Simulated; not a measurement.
# CHB (triplet): wB97M-V, HSE06 over a scan of the distance B1–C2, cc-pVDZ

Aim: run CHB (triplet) with these functionals over a scan of the distance B1–C2, and hold them against the top wave-function level at the same points.

Method: cc-pVDZ, all electrons in the functionals; program: unnamed code, Gaussian basis.

To be run: wB97M-V, HSE06, at 1.079 Å; 1.189 Å; 1.353 Å; 1.504 Å; 1.621 Å; 1.824 Å; 2.171 Å; 2.483 Å; 2.926 Å; 3.626 Å; 4.569 Å.

12 further runs of the same task are left out: 1 for a known fault of the program, 8 that didn't finish, 3 set aside as unsound or not needed.

### 1 The geometry

The geometry derives from a PBE0/def2-TZVP stationary point (not a proven minimum). One bond is set to the value named and the two fragments are kept rigid.

3 atoms, charge 0, spin multiplicity 3.

Atoms are counted from 1 here; the program's logs count them from 0.

Bond lengths: B1–C2 1.353 Å, C2–H3 1.071 Å. Angles: B1–C2–H3 180.0°.

No dispersion term is added; wB97M-V holds VV10 nonlocal correlation. HSE06 is the plane-wave form.

The geometry shown and the zero of energy belong to the point 1.353 Å. The yardstick, UCCSDT(Q), and other wave-function levels (R restricted, U unrestricted, valence and pair active spaces) come from earlier runs.

### 2 wB97M-V, 1.079 Å

File in.yaml:

```yaml
crystal:
  periodic: [false, false, false]
  atoms:
    - {symbol: B, position_ang: [0.000000, 0.000000, 1.076267]}
    - {symbol: C, position_ang: [0.000000, 0.000000, -0.002733]}
    - {symbol: H, position_ang: [0.000000, 0.000000, -1.073535]}
basis:
  gaussian: {orbitals: cc-pVDZ}
magnetization: {spin_polarized: true, initial_magnetization: 2}
hamiltonian: {xc: {name: wB97M-V}}
output: {orbitals: {seedname: orbitals}}
```

On the command line:

```sh
$ dft run in.yaml --threads 1 --pin off --events-out ev --progress --plain --max-ram 2393MiB
```

The log of the run, cut to the lines that bear on the results:

```text
Functional definition: wB97M-V
  name "wB97M-V"
  cite "Mardirossian & Head-Gordon, J. Chem. Phys. 144, 214110 (2016) doi:10.1063/1.4952647"
  cite "Becke, J. Chem. Phys. 107, 8554 (1997) doi:10.1063/1.475007"
  cite "Vydrov & Van Voorhis, J. Chem. Phys. 133, 244103 (2010) doi:10.1063/1.3521275"
  # Of w^i u^j: cxij and so on, Table III.
[...]
  gx(w, u) = 1 - cx + cx01*u + cx10*w
  gss(w, u) = css00 + css04*u^4 + css10*w + css20*w^2 + css43*w^4*u^3
  gos(w, u) = cos00 + cos10*w + (cos20 + cos21*u)*w^2 + (cos60 + cos61*u)*w^6
[...]
      + integral(e_c_pw_mod_opposite_spin*gos(b97_w_opposite, b97_u_opposite)) + vv10(b, c)
308 factors; integrals over basis functions are off by at most 1.4e-3 eV
105 factors; integrals over basis functions are off by at most 8.6e-6 eV
[...]
mean field -1718.64863806 eV, -63.1591725069 hartree, gradient 1.6e-5 eV, S^2 2.003142; 0 other end points of the search recorded, 0 dependent functions left out
reference -1718.64866568 eV, -63.1591735220 hartree; 7, 5 occupied and 26, 28 virtual orbitals, 308 factors
Total energy: -1718.64866568 eV, -63.1591735220 hartree
```

Wall time 3.2 s (1 thread of Arm Neoverse V2, shared host).

From the report: ⟨S²⟩ of the determinant 2.003 (pure triplet: 2.00).

### 3 wB97M-V, 1.189 Å

File in.yaml:

```yaml
crystal:
  periodic: [false, false, false]
  atoms:
    - {symbol: B, position_ang: [0.000000, 0.000000, 1.149601]}
    - {symbol: C, position_ang: [0.000000, 0.000000, -0.039399]}
    - {symbol: H, position_ang: [0.000000, 0.000000, -1.110201]}
basis:
  gaussian: {orbitals: cc-pVDZ}
magnetization: {spin_polarized: true, initial_magnetization: 2}
hamiltonian: {xc: {name: wB97M-V}}
output: {orbitals: {seedname: orbitals}}
```

Launched as before.

The log of the run, cut to the lines that bear on the results:

```text
Functional definition: wB97M-V
  name "wB97M-V"
  cite "Mardirossian & Head-Gordon, J. Chem. Phys. 144, 214110 (2016) doi:10.1063/1.4952647"
  cite "Becke, J. Chem. Phys. 107, 8554 (1997) doi:10.1063/1.475007"
  cite "Vydrov & Van Voorhis, J. Chem. Phys. 133, 244103 (2010) doi:10.1063/1.3521275"
  # Of w^i u^j: cxij and so on, Table III.
[...]
  gx(w, u) = 1 - cx + cx01*u + cx10*w
[...]
310 factors; integrals over basis functions are off by at most 1.2e-3 eV
105 factors; integrals over basis functions are off by at most 1.5e-5 eV
[...]
mean field -1721.43546863 eV, -63.2615866414 hartree, gradient 2.5e-5 eV, S^2 2.003814; 0 other end points of the search recorded, 0 dependent functions left out
reference -1721.43549636 eV, -63.2615876605 hartree; 7, 5 occupied and 26, 28 virtual orbitals, 310 factors
Total energy: -1721.43549636 eV, -63.2615876605 hartree
```

It took 1.8 s on 1 thread of Arm Neoverse V2, shared host.

From the report: ⟨S²⟩ of the determinant 2.004 (pure triplet: 2.00).

### 4 wB97M-V, 1.353 Å

File in.yaml:

```yaml
crystal:
  periodic: [false, false, false]
  atoms:
    - {symbol: B, position_ang: [0.000000, 0.000000, 1.259200]}
    - {symbol: C, position_ang: [0.000000, 0.000000, -0.094199]}
    - {symbol: H, position_ang: [0.000000, 0.000000, -1.165001]}
basis:
  gaussian: {orbitals: cc-pVDZ}
magnetization: {spin_polarized: true, initial_magnetization: 2}
hamiltonian: {xc: {name: wB97M-V}}
output: {forces: true, orbitals: {seedname: orbitals}}
```

Same command.

The log of the run:

```text
Functional definition: wB97M-V
  name "wB97M-V"
  cite "Mardirossian & Head-Gordon, J. Chem. Phys. 144, 214110 (2016) doi:10.1063/1.4952647"
  cite "Becke, J. Chem. Phys. 107, 8554 (1997) doi:10.1063/1.475007"
  cite "Vydrov & Van Voorhis, J. Chem. Phys. 133, 244103 (2010) doi:10.1063/1.3521275"
  # Of w^i u^j: cxij and so on, Table III.
  parameter omega = 0.3/bohr
  parameter cx = 0.15
  parameter cx01 = 1.007
  parameter cx10 = 0.259
  parameter css00 = 0.443
  parameter css04 = -1.437
  parameter css10 = -4.535
  parameter css20 = -3.390
  parameter css43 = 4.278
  parameter cos00 = 1.000
  parameter cos10 = 1.358
  parameter cos20 = 2.924
  parameter cos21 = -8.812
  parameter cos60 = -1.390
  parameter cos61 = 9.142
  parameter b = 6.0
  parameter c = 0.01
  gx(w, u) = 1 - cx + cx01*u + cx10*w
  gss(w, u) = css00 + css04*u^4 + css10*w + css20*w^2 + css43*w^4*u^3
  gos(w, u) = cos00 + cos10*w + (cos20 + cos21*u)*w^2 + (cos60 + cos61*u)*w^6
  exchange = spin_sum(e_x_unif_sr(omega)*gx(b97_w, b97_u_x)) + cx*exact_x_sr(omega) + exact_x_lr(omega)
  correlation = spin_sum(e_c_pw_mod_same_spin*gss(b97_w, b97_u_same))
      + integral(e_c_pw_mod_opposite_spin*gos(b97_w_opposite, b97_u_opposite)) + vv10(b, c)
312 factors; integrals over basis functions are off by at most 4.8e-4 eV
105 factors; integrals over basis functions are off by at most 2.5e-5 eV
mean field evaluation 1: about -1720.4769 eV, gradient 1.9e1 eV
mean field evaluation 2: about -1720.9525 eV, gradient 1.7e1 eV
mean field evaluation 4: about -1722.6187 eV, gradient 7.4e-1 eV
mean field evaluation 8: about -1722.6336 eV, gradient 4.7e-2 eV
mean field evaluation 16: about -1722.6337 eV, gradient 1.7e-5 eV
mean field -1722.63369546 eV, -63.3056206652 hartree, gradient 1.7e-5 eV, S^2 2.005509; 1 other end points of the search recorded, 0 dependent functions left out
the calculation of the forces begins
reference -1722.63372333 eV, -63.3056216895 hartree; 7, 5 occupied and 26, 28 virtual orbitals, 312 factors
Total energy: -1722.63372333 eV, -63.3056216895 hartree
Atom 0 at     0.000000     0.000000     1.259200 Å, force    -0.000000     0.000000     0.486925 eV/Å
Atom 1 at     0.000000     0.000000    -0.094199 Å, force    -0.000000     0.000000    -0.167017 eV/Å
Atom 2 at     0.000000     0.000000    -1.165001 Å, force     0.000000    -0.000000    -0.319908 eV/Å
Dipole moment:     0.000000    -0.000000    -0.098252 e Å
```

Run time: 2 s. Hardware: 1 thread of Arm Neoverse V2, shared host.

From the report: ⟨S²⟩ of the determinant 2.006 (pure triplet: 2.00).

### 5 wB97M-V, 1.504 Å

File in.yaml:

```yaml
crystal:
  periodic: [false, false, false]
  atoms:
    - {symbol: B, position_ang: [0.000000, 0.000000, 1.359601]}
    - {symbol: C, position_ang: [0.000000, 0.000000, -0.144399]}
    - {symbol: H, position_ang: [0.000000, 0.000000, -1.215201]}
basis:
  gaussian: {orbitals: cc-pVDZ}
magnetization: {spin_polarized: true, initial_magnetization: 2}
hamiltonian: {xc: {name: wB97M-V}}
output: {orbitals: {seedname: orbitals}}
```

Launched as before.

The log of the run, cut to the lines that bear on the results:

```text
Functional definition: wB97M-V
  name "wB97M-V"
  cite "Mardirossian & Head-Gordon, J. Chem. Phys. 144, 214110 (2016) doi:10.1063/1.4952647"
  cite "Becke, J. Chem. Phys. 107, 8554 (1997) doi:10.1063/1.475007"
  cite "Vydrov & Van Voorhis, J. Chem. Phys. 133, 244103 (2010) doi:10.1063/1.3521275"
  # Of w^i u^j: cxij and so on, Table III.
[...]
  gx(w, u) = 1 - cx + cx01*u + cx10*w
[...]
310 factors; integrals over basis functions are off by at most 1.3e-3 eV
105 factors; integrals over basis functions are off by at most 2.8e-5 eV
[...]
mean field -1722.16041625 eV, -63.2882279748 hartree, gradient 2.4e-5 eV, S^2 2.008491; 1 other end points of the search recorded, 0 dependent functions left out
reference -1722.16044422 eV, -63.2882290029 hartree; 7, 5 occupied and 26, 28 virtual orbitals, 310 factors
Total energy: -1722.16044422 eV, -63.2882290029 hartree
```

It took 1.9 s on 1 thread of Arm Neoverse V2, shared host.

From the report: ⟨S²⟩ of the determinant 2.008 (pure triplet: 2.00).

From 1.353 Å: +10.9 kcal/mol.

### 6 wB97M-V, 1.621 Å

File in.yaml:

```yaml
crystal:
  periodic: [false, false, false]
  atoms:
    - {symbol: B, position_ang: [0.000000, 0.000000, 1.437601]}
    - {symbol: C, position_ang: [0.000000, 0.000000, -0.183399]}
    - {symbol: H, position_ang: [0.000000, 0.000000, -1.254201]}
basis:
  gaussian: {orbitals: cc-pVDZ}
magnetization: {spin_polarized: true, initial_magnetization: 2}
hamiltonian: {xc: {name: wB97M-V}}
output: {forces: true, orbitals: {seedname: orbitals}}
```

Launched as before.

The log of the run:

```text
Functional definition: wB97M-V
  name "wB97M-V"
  cite "Mardirossian & Head-Gordon, J. Chem. Phys. 144, 214110 (2016) doi:10.1063/1.4952647"
  cite "Becke, J. Chem. Phys. 107, 8554 (1997) doi:10.1063/1.475007"
  cite "Vydrov & Van Voorhis, J. Chem. Phys. 133, 244103 (2010) doi:10.1063/1.3521275"
  # Of w^i u^j: cxij and so on, Table III.
  parameter omega = 0.3/bohr
  parameter cx = 0.15
  parameter cx01 = 1.007
  parameter cx10 = 0.259
  parameter css00 = 0.443
  parameter css04 = -1.437
  parameter css10 = -4.535
  parameter css20 = -3.390
  parameter css43 = 4.278
  parameter cos00 = 1.000
  parameter cos10 = 1.358
  parameter cos20 = 2.924
  parameter cos21 = -8.812
  parameter cos60 = -1.390
  parameter cos61 = 9.142
  parameter b = 6.0
  parameter c = 0.01
  gx(w, u) = 1 - cx + cx01*u + cx10*w
  gss(w, u) = css00 + css04*u^4 + css10*w + css20*w^2 + css43*w^4*u^3
  gos(w, u) = cos00 + cos10*w + (cos20 + cos21*u)*w^2 + (cos60 + cos61*u)*w^6
  exchange = spin_sum(e_x_unif_sr(omega)*gx(b97_w, b97_u_x)) + cx*exact_x_sr(omega) + exact_x_lr(omega)
  correlation = spin_sum(e_c_pw_mod_same_spin*gss(b97_w, b97_u_same))
      + integral(e_c_pw_mod_opposite_spin*gos(b97_w_opposite, b97_u_opposite)) + vv10(b, c)
310 factors; integrals over basis functions are off by at most 1.1e-3 eV
105 factors; integrals over basis functions are off by at most 2.9e-5 eV
mean field evaluation 1: about -1721.5315 eV, gradient 7.8e0 eV
mean field evaluation 2: about -1721.8485 eV, gradient 3.8e0 eV
mean field evaluation 4: about -1721.9503 eV, gradient 2.4e-1 eV
mean field evaluation 8: about -1721.9515 eV, gradient 1.7e-2 eV
mean field evaluation 16: about -1721.7649 eV, gradient 1.0e0 eV
mean field -1721.95149421 eV, -63.2805502315 hartree, gradient 2.4e-5 eV, S^2 2.007010; 1 other end points of the search recorded, 0 dependent functions left out
the calculation of the forces begins
reference -1721.95152218 eV, -63.2805512596 hartree; 7, 5 occupied and 26, 28 virtual orbitals, 310 factors
Total energy: -1721.95152218 eV, -63.2805512596 hartree
Atom 0 at     0.000000     0.000000     1.437601 Å, force     0.000000     0.000000    -2.112292 eV/Å
Atom 1 at     0.000000     0.000000    -0.183399 Å, force     0.000000    -0.000000     2.993972 eV/Å
Atom 2 at     0.000000     0.000000    -1.254201 Å, force    -0.000000     0.000000    -0.881681 eV/Å
Dipole moment:     0.000000     0.000000    -0.609934 e Å
```

Run time: 1.8 s. Hardware: 1 thread of Arm Neoverse V2, shared host.

From the report: ⟨S²⟩ of the determinant 2.007 (pure triplet: 2.00).

From 1.353 Å: +15.7 kcal/mol.

### 7 wB97M-V, 1.824 Å

File in.yaml:

```yaml
crystal:
  periodic: [false, false, false]
  atoms:
    - {symbol: B, position_ang: [0.000000, 0.000000, 1.572934]}
    - {symbol: C, position_ang: [0.000000, 0.000000, -0.251066]}
    - {symbol: H, position_ang: [0.000000, 0.000000, -1.321868]}
basis:
  gaussian: {orbitals: cc-pVDZ}
magnetization: {spin_polarized: true, initial_magnetization: 2}
hamiltonian: {xc: {name: wB97M-V}}
output: {forces: true, orbitals: {seedname: orbitals}}
```

Launched as before.

The log of the run:

```text
Functional definition: wB97M-V
  name "wB97M-V"
  cite "Mardirossian & Head-Gordon, J. Chem. Phys. 144, 214110 (2016) doi:10.1063/1.4952647"
  cite "Becke, J. Chem. Phys. 107, 8554 (1997) doi:10.1063/1.475007"
  cite "Vydrov & Van Voorhis, J. Chem. Phys. 133, 244103 (2010) doi:10.1063/1.3521275"
  # Of w^i u^j: cxij and so on, Table III.
  parameter omega = 0.3/bohr
  parameter cx = 0.15
  parameter cx01 = 1.007
  parameter cx10 = 0.259
  parameter css00 = 0.443
  parameter css04 = -1.437
  parameter css10 = -4.535
  parameter css20 = -3.390
  parameter css43 = 4.278
  parameter cos00 = 1.000
  parameter cos10 = 1.358
  parameter cos20 = 2.924
  parameter cos21 = -8.812
  parameter cos60 = -1.390
  parameter cos61 = 9.142
  parameter b = 6.0
  parameter c = 0.01
  gx(w, u) = 1 - cx + cx01*u + cx10*w
  gss(w, u) = css00 + css04*u^4 + css10*w + css20*w^2 + css43*w^4*u^3
  gos(w, u) = cos00 + cos10*w + (cos20 + cos21*u)*w^2 + (cos60 + cos61*u)*w^6
  exchange = spin_sum(e_x_unif_sr(omega)*gx(b97_w, b97_u_x)) + cx*exact_x_sr(omega) + exact_x_lr(omega)
  correlation = spin_sum(e_c_pw_mod_same_spin*gss(b97_w, b97_u_same))
      + integral(e_c_pw_mod_opposite_spin*gos(b97_w_opposite, b97_u_opposite)) + vv10(b, c)
310 factors; integrals over basis functions are off by at most 7.7e-4 eV
105 factors; integrals over basis functions are off by at most 2.8e-5 eV
mean field evaluation 1: about -1720.5544 eV, gradient 1.0e1 eV
mean field evaluation 2: about -1720.8996 eV, gradient 7.6e0 eV
mean field evaluation 4: about -1721.2904 eV, gradient 2.7e-1 eV
mean field evaluation 8: about -1721.2928 eV, gradient 2.7e-2 eV
mean field evaluation 16: about -1721.1427 eV, gradient 1.7e0 eV
mean field -1721.29283137 eV, -63.2563448186 hartree, gradient 7.6e-5 eV, S^2 2.009777; 1 other end points of the search recorded, 0 dependent functions left out
the calculation of the forces begins
reference -1721.29286000 eV, -63.2563458709 hartree; 7, 5 occupied and 26, 28 virtual orbitals, 310 factors
Total energy: -1721.29286000 eV, -63.2563458709 hartree
Atom 0 at     0.000000     0.000000     1.572934 Å, force    -0.000000    -0.000000    -3.978150 eV/Å
Atom 1 at     0.000000     0.000000    -0.251066 Å, force     0.000000     0.000000     4.993131 eV/Å
Atom 2 at     0.000000     0.000000    -1.321868 Å, force    -0.000000    -0.000000    -1.014982 eV/Å
Dipole moment:     0.000000    -0.000000    -0.377766 e Å
```

Wall time 1.8 s (1 thread of Arm Neoverse V2, shared host).

From the report: ⟨S²⟩ of the determinant 2.010 (pure triplet: 2.00).

From 1.353 Å: +30.9 kcal/mol.

(Part 1 of 3 ends here.)
